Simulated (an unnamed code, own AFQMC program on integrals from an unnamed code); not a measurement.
# BH (triplet): quantum Monte Carlo beside coupled cluster at distance B1–H2 = 1.194 Å, cc-pVTZ, part 2 of 2

unnamed code, Gaussian basis, and an in-house AFQMC program on its integrals; all values are calculated; cc-pVTZ, frozen cores. The steps go on from the part before.

### Step 10. Full CI

in.yaml reads:

```yaml
hamiltonian:
  integrals:
    folder: ../ham
correlation: {method: fci}
```

On the command line:

```
dft run in.yaml --threads 1 --pin off --events-out ev --progress --plain --max-ram 1382MiB
```

Output:

```text
Functional definition: HF
  name "HF"
  cite "Fock, Z. Phys. 61, 126 (1930) doi:10.1007/BF01340294"
  parent pbe
  exchange = exact_x
  correlation = 0
reference -683.45794219 eV, -25.1166161110 hartree; 3, 1 occupied and 40, 42 virtual orbitals, 251 factors
state -685.25605186 eV, -25.1826954225 hartree
Total energy: -685.25605186 eV, -25.1826954225 hartree
```

It took 30 s on 1 thread of Arm Neoverse V1, shared host.

From the report: 132,710 determinants.

### Step 11. Full CI (quintet)

in.yaml reads:

```yaml
crystal:
  periodic: [false, false, false]
  atoms:
    - {symbol: B, position_ang: [0.000000, 0.000000, 0.000000]}
    - {symbol: H, position_ang: [0.000000, 0.000000, 1.194000]}
basis:
  gaussian: {orbitals: cc-pVTZ}
magnetization: {spin_polarized: false, initial_magnetization: 4}
correlation: {method: fci, electrons: outside_noble_gas}
```

Same command.

Output:

```text
Functional definition: HF
  name "HF"
  cite "Fock, Z. Phys. 61, 126 (1930) doi:10.1007/BF01340294"
  parent pbe
  exchange = exact_x
  correlation = 0
481 factors; integrals over basis functions are off by at most 2.6e-7 eV
mean field evaluation 1: about -676.3183 eV, gradient 1.1e1 eV
mean field evaluation 2: about -676.3204 eV, gradient 1.1e1 eV
mean field evaluation 4: about -677.9573 eV, gradient 5.7e-1 eV
mean field evaluation 8: about -677.9608 eV, gradient 2.2e-4 eV
mean field -677.96083529 eV, -24.9146011587 hartree, gradient 1.3e-6 eV, S^2 6.000000; 0 other end points of the search recorded, 0 dependent functions left out
mean field evaluation 16: about -677.4352 eV, gradient 7.1e0 eV
1 core orbitals not correlated: weight in the atoms' cores, before any rotation towards them, 1.000 or more for the frozen orbitals, at most 0.000 for the correlated occupied ones
reference -677.96083529 eV, -24.9146011587 hartree; 4, 0 occupied and 39, 43 virtual orbitals, 481 factors
state -678.75562013 eV, -24.9438089628 hartree
Total energy: -678.75562013 eV, -24.9438089628 hartree
```

Wall time 2.2 s (1 thread of Arm Neoverse V1, shared host).

From the report: 30,892 determinants, symmetry A2.

### Step 12. CCSDT(Q) on UHF

in.yaml reads:

```yaml
crystal:
  periodic: [false, false, false]
  atoms:
    - {symbol: B, position_ang: [0.000000, 0.000000, 0.000000]}
    - {symbol: H, position_ang: [0.000000, 0.000000, 1.194000]}
basis:
  gaussian: {orbitals: cc-pVTZ}
magnetization: {spin_polarized: true, initial_magnetization: 2}
correlation: {method: ccsdt_q, electrons: outside_noble_gas}
```

The command is unchanged.

Output, shortened:

```text
Functional definition: HF
  name "HF"
  cite "Fock, Z. Phys. 61, 126 (1930) doi:10.1007/BF01340294"
  parent pbe
[...]
481 factors; integrals over basis functions are off by at most 2.6e-7 eV
[...]
mean field -683.45794666 eV, -25.1166162754 hartree, gradient 5.6e-6 eV, S^2 2.002612; 2 other end points of the search recorded, 0 dependent functions left out
1 core orbitals not correlated: weight in the atoms' cores, before any rotation towards them, 1.000 or more for the frozen orbitals, at most 0.000 for the correlated occupied ones
reference -683.45794666 eV, -25.1166162754 hartree; 3, 1 occupied and 40, 42 virtual orbitals, 481 factors
second order -1.36925217 eV of doubles, -0.00000000 eV of singles
cycle   1  -1.62306367 eV  change   -2.5e-1 eV  update   4.2e-2
[...]
cycle  13  -1.79763855 eV  change    4.0e-7 eV  update   1.4e-7
perturbative correction -0.00039434 eV, -0.0000144919 hartree
Total energy: -685.25597956 eV, -25.1826927657 hartree
```

Run time: 6 s. Hardware: 1 thread of Arm Neoverse V1, shared host.

From the report: ⟨S²⟩ of the determinant 2.003 (pure triplet: 2.00); correlation -1.7980 eV; T1 0.020; largest double amplitude 0.05.

### Step 13. Phaseless AFQMC, CISD trial on UHF

It reads the integrals that the CCSD(T) run on this determinant wrote.

On the command line:

```
afqmc ham --method phaseless --trial cisd --walkers 60 --populations 1 --least-time 40 --time-step 0.005 --steps-per-block 50 --equilibration-blocks 28 --max-blocks 300 --target-error 0.00024 --factor-cut 1e-05 --start spin_pure --seed 2665 --release-times 0.24,0.51,0.99,1.62,2.4 --release-step 0.03 --release-every 4 --taylor-order 6
```

Output:

```text
orbitals 43  electrons 3 1  factors 251 of 251
reference energy -25.11661611 Eh
CCSD correlation -0.06426616 Eh in 10 cycles, weight of the determinant in the CISD state 0.9597
energy of the start -25.180878 Eh
 block  time / (1/Eh)  mean weight  energy / Eh
     1     0.250  1.0005  -25.180953
     2     0.500  0.9998  -25.181116
     3     0.750  0.9999  -25.181794
     4     1.000  1.0007  -25.181905
     5     1.250  1.0004  -25.181947
     6     1.500  0.9990  -25.182156
     7     1.750  0.9999  -25.182139
     8     2.000  0.9988  -25.182927
     9     2.250  1.0000  -25.182391
    10     2.500  1.0005  -25.182316
    13     3.250  0.9991  -25.182103
    17     4.250  1.0016  -25.181685
    21     5.250  0.9993  -25.183054
    25     6.250  0.9993  -25.183551
    29     7.250  1.0007  -25.181828
    33     8.250  0.9986  -25.182366
    37     9.250  1.0010  -25.182837
    41    10.250  0.9995  -25.182671
    45    11.250  1.0007  -25.182449
    49    12.250  0.9987  -25.182332
    53    13.250  0.9989  -25.182069
    57    14.250  0.9984  -25.181857
    61    15.250  0.9987  -25.182240
    65    16.250  0.9991  -25.183075
    69    17.250  1.0011  -25.182485
    73    18.250  1.0008  -25.182238
    77    19.250  1.0014  -25.182625
    81    20.250  1.0008  -25.182120
    85    21.250  1.0005  -25.182023
    89    22.250  0.9989  -25.181830
    93    23.250  1.0007  -25.182892
    97    24.250  1.0003  -25.183244
   101    25.250  0.9989  -25.181791
   105    26.250  1.0013  -25.181464
   109    27.250  1.0009  -25.182459
   113    28.250  0.9992  -25.182090
   117    29.250  0.9983  -25.181672
   121    30.250  0.9988  -25.182236
   125    31.250  1.0000  -25.182811
   129    32.250  0.9994  -25.183214
   133    33.250  1.0003  -25.182836
   137    34.250  1.0011  -25.182340
   141    35.250  0.9964  -25.188323
   145    36.250  1.0014  -25.183525
   149    37.250  1.0025  -25.184719
   153    38.250  1.0009  -25.182775
   157    39.250  0.9992  -25.183365
   161    40.250  0.9975  -25.182849
   165    41.250  1.0004  -25.182227
   169    42.250  0.9995  -25.182401
   173    43.250  1.0013  -25.182690
   177    44.250  1.0007  -25.182616
   181    45.250  1.0015  -25.182773
   185    46.250  0.9988  -25.182331
blocks merged  error / Eh  count
     1  0.000061  160
     2  0.000078  80
     4  0.000090  40
     8  0.000113  20
    16  0.000153  10
released: time / (1/Eh)  energy / Eh  error  mean overlap
  0.24  -25.182589  0.000068  0.9936
  0.51  -25.182618  0.000066  0.9980
  0.99  -25.182571  0.000086  1.0114
  1.62  -25.182572  0.000073  1.0132
  2.40  -25.182678  0.000084  1.0199
energy -25.182595 +/- 0.000113 Eh
```

Energy -685.2533 ± 0.0031 eV. The run doesn't count as converged. Caveats: constraint bias not in the error; error not settled. The error still grows with block length (0.0025 to 0.0042 eV), so the bar may be too small.

### Step 14. Phaseless AFQMC, single-determinant trial on UHF

It reads the integrals that the CCSD(T) run on this determinant wrote.

On the command line:

```
afqmc ham --method phaseless --trial hf --walkers 120 --populations 1 --least-time 40 --time-step 0.005 --steps-per-block 20 --equilibration-blocks 112 --max-blocks 600 --target-error 0.00072 --factor-cut 1e-05 --start spin_pure --seed 5256 --taylor-order 6
```

Output:

```text
orbitals 43  electrons 3 1  factors 251 of 251
reference energy -25.11661611 Eh
CCSD correlation -0.06426616 Eh in 10 cycles, weight of the determinant in the CISD state 0.9597
energy of the start -25.116628 Eh
 block  time / (1/Eh)  mean weight  energy / Eh
     1     0.100  0.9995  -25.129370
     2     0.200  1.0009  -25.139773
     3     0.300  1.0010  -25.146364
     4     0.400  1.0012  -25.151224
     5     0.500  1.0004  -25.157425
     6     0.600  1.0007  -25.158897
     7     0.700  1.0004  -25.157767
     8     0.800  0.9993  -25.162824
     9     0.900  0.9999  -25.163416
    10     1.000  1.0006  -25.166752
    18     1.800  1.0004  -25.186964
    35     3.500  0.9993  -25.179225
    52     5.200  0.9999  -25.177055
    69     6.900  1.0000  -25.169005
    86     8.600  0.9999  -25.180584
   103    10.300  0.9994  -25.183792
   120    12.000  0.9995  -25.177450
   137    13.700  1.0002  -25.181639
   154    15.400  1.0012  -25.174000
   171    17.100  0.9989  -25.171163
   188    18.800  1.0015  -25.180066
   205    20.500  1.0004  -25.179413
   222    22.200  0.9988  -25.178035
   239    23.900  1.0012  -25.195139
   256    25.600  1.0002  -25.176114
   273    27.300  0.9993  -25.186817
   290    29.000  0.9996  -25.178835
   307    30.700  0.9983  -25.190470
   324    32.400  1.0004  -25.169982
   341    34.100  0.9989  -25.174498
   358    35.800  1.0000  -25.175793
   375    37.500  1.0003  -25.175011
   392    39.200  1.0006  -25.176771
   409    40.900  1.0013  -25.176066
   426    42.600  0.9999  -25.176631
   443    44.300  1.0005  -25.169846
   460    46.000  1.0021  -25.179369
   477    47.700  1.0007  -25.177233
   494    49.400  1.0010  -25.182324
   511    51.100  1.0001  -25.181925
   528    52.800  0.9994  -25.175025
   545    54.500  1.0001  -25.180816
   562    56.200  1.0003  -25.168521
   579    57.900  0.9997  -25.174282
   596    59.600  1.0009  -25.186447
   613    61.300  0.9999  -25.187364
   630    63.000  1.0007  -25.184437
   647    64.700  1.0001  -25.177879
   664    66.400  1.0013  -25.180613
   681    68.100  0.9991  -25.180118
   698    69.800  1.0002  -25.167848
blocks merged  error / Eh  count
     1  0.000257  600
     2  0.000347  300
     4  0.000457  150
     8  0.000580  75
    16  0.000740  37
    32  0.000826  18
    64  0.001014  9
energy -25.180360 +/- 0.000826 Eh
```

Energy -685.1925 ± 0.0225 eV. Caveats: constraint bias not in the error. The error still grows with block length (0.0201 to 0.0276 eV), so the bar may be too small.

### Step 15. Free-projection AFQMC, CISD trial on UHF

It reads the integrals that the CCSD(T) run on this determinant wrote.

On the command line:

```
afqmc ham --method free --trial cisd --walkers 60 --time-step 0.03 --max-blocks 80 --target-error 0.00024 --factor-cut 1e-05 --seed 4891 --times 0,0.3,0.6,1.2,1.8,2.4,3.6,4.8,6 --taylor-order 8
```

Output:

```text
orbitals 43  electrons 3 1  factors 251 of 251
reference energy -25.11661611 Eh
CCSD correlation -0.06426616 Eh in 10 cycles, weight of the determinant in the CISD state 0.9597
repeat  energy at the last time / Eh  error
    10  -25.182682  0.000187
    20  -25.182586  0.000115
    30  -25.182785  0.000116
time / (1/Eh)  energy / Eh  error  mean overlap
  0.00  -25.180877  0.000006  1.0421
  0.30  -25.181951  0.000047  1.0392
  0.60  -25.182304  0.000047  1.0330
  1.20  -25.182542  0.000067  1.0335
  1.80  -25.182608  0.000075  1.0274
  2.40  -25.182664  0.000071  1.0323
  3.60  -25.182707  0.000083  1.0449
  4.80  -25.182846  0.000097  1.0311
  6.00  -25.182767  0.000113  1.0241
energy -25.182767 +/- 0.000113 Eh
```

Energy -685.2580 ± 0.0031 eV. Caveats: remainder of the start not in the error.

### Step 16. All levels side by side


On the UHF determinant, counted from CCSDT(Q) (a yardstick, not exact):

```
                                                             level  energy (eV)  from CCSDT(Q) (meV)  statistical error (meV)
                                                                HF    -683.4579              +1798.0                                  
                                                               MP2    -684.8272               +428.8                                  
                                                              CCSD    -685.2067                +49.3                                  
                                                           CCSD(T)    -685.2443                +11.7                                  
                                                          CCSDT(Q)    -685.2560                  0.0                                  
Phaseless AFQMC, single-determinant trial, step 0.005, 120 walkers    -685.1925                +63.5                     22.5
          Free-projection AFQMC, CISD trial, step 0.03, 60 walkers    -685.2580                 -2.0                      3.1
```

The functionals' totals stand on their own zeros and serve differences with other points: PBE -685.839 eV; r2SCAN -686.806 eV; PBE0 -686.116 eV; B3LYP -687.302 eV; wB97M-V -686.547 eV; B2PLYP -686.376 eV.

### Step 17. Summary of results

What follows sums up all 2 parts.

| quantity | value |
| --- | --- |
| CCSD(T) on UHF from CCSDT(Q) | +11.7 meV |
| Phaseless AFQMC, single-determinant trial on UHF from CCSDT(Q) | +63.5 ± 22.5 meV |
| Free-projection AFQMC, CISD trial on UHF from CCSDT(Q) | -2.0 ± 3.1 meV |

In words: Free projection has no constraint; at the last time it gives -2.0 ± 3.1 meV, and from a start that isn't spin pure other spins can mix in. Error bars are statistical and leave out the constraint, the time step and what remains of the start.
